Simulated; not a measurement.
According to DFT-r²SCAN with PAW potentials, CaB$_{6}$ in the cubic phase (Pm-3m; Ca on 1a, B on 6f) relaxes to a = 4.137 Å. Its formation energy from the elements is -0.48 eV/atom, with no fitted shifts.

Electronic character: no gap, with almost no states at the Fermi level (zero-gap or semimetallic).

Measured, for comparison: gap (eV) 1.00 [temperature not stated; as given in Zhigang Wu, D. J. Singh, R. E. Cohen, Physical Review B (2004), arXiv:cond-mat/0401246] against 0.00; a (Å) 4.151 [temperature not stated; as given in David J. Singh, Physical Review B (2010), arXiv:1009.1807] against 4.137. The calculation is for a static lattice.

The cell was relaxed with r²SCAN under the symmetry of its start. The references are the lowest solids computed at this level, not always the standard phases.

Potentials: the later of the program's two PAW sets.
